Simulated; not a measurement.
In plane-wave PAW HSE06, BeO in the wurtzite structure (P6_3mc) relaxes to a = 2.686 Å, c = 4.360 Å. Be has 4 nearest neighbours from 1.64 Å (tetrahedral); O has 4 nearest neighbours from 1.64 Å (tetrahedral).

The Kohn–Sham gap is 9.64 eV (direct). The valence maximum lies at Γ and the conduction minimum at Γ.

An equation-of-state fit gives a bulk modulus of 228 GPa. Bader charges are Be +1.75, O -1.75 e.

Measured, for comparison: gap (eV) 11.29 [Γ/Γ; static lattice, that is, the measured gap corrected for zero-point motion; as given in Anna Miglio, Véronique Brousseau-Couture, Emile Godbout et al., npj Computational Materials (2020), arXiv:2011.12765] against 9.64. The calculation is for a static lattice.

Symmetry was held in the HSE06 relaxation. The hybrid was solved on a 9×9×5 mesh, the path and, where they were found, the r²SCAN edge points; its band edges are the extreme levels among these.

Potentials: the later of the program's two PAW sets.
